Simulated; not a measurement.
Data sheet: Co (DFT)

Co:
```yaml
crystal:
  lattice:
    - [2.46838, 0.00000, 0.00000]
    - [-1.23419, 2.13768, 0.00000]
    - [0.00000, 0.00000, 4.01941]
  atoms:
    - { symbol: Co, position: [0.33333, 0.66667, 0.25000] }
    - { symbol: Co, position: [0.66667, 0.33333, 0.75000] }
```
The run is spin-polarised; directions of the spins, atom by atom: ↑ ↑.

Space group P6_3/mmc (No. 194), hcp (Mg type); conventional cell a = 2.4684 Å, b = 2.4684 Å, c = 4.0194 Å, α = 90.00°, β = 90.00°, γ = 120.00°.

Method: r²SCAN (plane waves, PAW). The cell and atoms are relaxed at this level. Other levels are named where they apply.

### Cell and energy

| Property | Value |
|---|---|
| Volume per atom | 10.60 Å³ |
| Density | 9.23 g/cm³ |

### Electronic structure

| Property | Value |
|---|---|
| Electronic character | metallic (no gap) |
| Density of states at the Fermi level | 0.79 states/eV per atom (mean over ±0.08 eV) |

### Magnetism

| Item | Result |
|---|---|
| Magnetic order | ferromagnetic |
| Net moment | 1.73 μB per atom |

### Mechanics

| Item | Result |
|---|---|
| Bulk modulus (Birch–Murnaghan fit) | 229 GPa |
| Pressure derivative B′ | 5.1 |
| Elastic constants (relaxed ions, GPa) | C11 = 352, C12 = 222, C13 = 129, C33 = 400, C44 = 88.0 |
| Mechanical stability | stable (all eigenvalues of C positive) |
| Hill bulk and shear moduli | 229 and 86.3 GPa |
| Young's modulus | 230 GPa |
| Poisson's ratio | 0.33 |
| Debye temperature from the elastic constants | 465 K |

Measured values beside these (the calculation is for a static lattice, so differences also hold thermal and zero-point effects unless the basis says static lattice):

```tsv
quantity	measured	r²SCAN	basis and source
V (Å³/atom)	10.96	10.60	static lattice; 0 K; as given in K. Lejaeghere, V. Van Speybroeck, G. Van Oost et al., Critical reviews in solid state and materials sciences (2013), arXiv:1204.2733
B₀ (GPa)	193	229	static lattice; 0 K; zero-point energy and finite temperature contributions removed; as given in Vázquez-Parga, Fernández-Martínez, Viñes, J. Chem. Theory Comput. (2023), doi:10.1021/acs.jctc.3c00612
C11 (GPa)	306	352	temperature not stated; as given in Gerd Steinle-Neumann, Lars Stixrude, Ronald E. Cohen, Physical review. B, Condensed matter (1999), arXiv:cond-mat/9904431
C12 (GPa)	165	222	temperature not stated; as given in Gerd Steinle-Neumann, Lars Stixrude, Ronald E. Cohen, Physical review. B, Condensed matter (1999), arXiv:cond-mat/9904431
C13 (GPa)	102	129	temperature not stated; as given in Gerd Steinle-Neumann, Lars Stixrude, Ronald E. Cohen, Physical review. B, Condensed matter (1999), arXiv:cond-mat/9904431
C33 (GPa)	357	400	temperature not stated; as given in Gerd Steinle-Neumann, Lars Stixrude, Ronald E. Cohen, Physical review. B, Condensed matter (1999), arXiv:cond-mat/9904431
C44 (GPa)	75.0	88.0	temperature not stated; as given in Gerd Steinle-Neumann, Lars Stixrude, Ronald E. Cohen, Physical review. B, Condensed matter (1999), arXiv:cond-mat/9904431
```

The cell was relaxed with r²SCAN under the symmetry of its start. Magnetic state: ferromagnetic, chosen from 5 collinear starts compared on coarse meshes (ties went to the first, and starts can fall back to one state), not a proven ground state. Textbook magnetic order: ferromagnetic. Other orbital occupations within this spin state were not tried. For itinerant 3d metals, meta-GGAs of the SCAN family and hybrids are commonly reported to give too large moments. As this level gives no gap, shear constants depend on the k-mesh and smearing (Fermi–Dirac, 0.1 eV here). Axis ratios of metals converge slowly with the k-mesh, so a and c are less sure than the volume. On the denser mesh and wider smearing of the elastic run this cell carries a stress of 0.6 GPa.

Potentials: the earlier of the program's two PAW sets. The files were generated under PBE; for other functionals the program regenerates the frozen cores, and for LDA and PBEsol the local potential too.
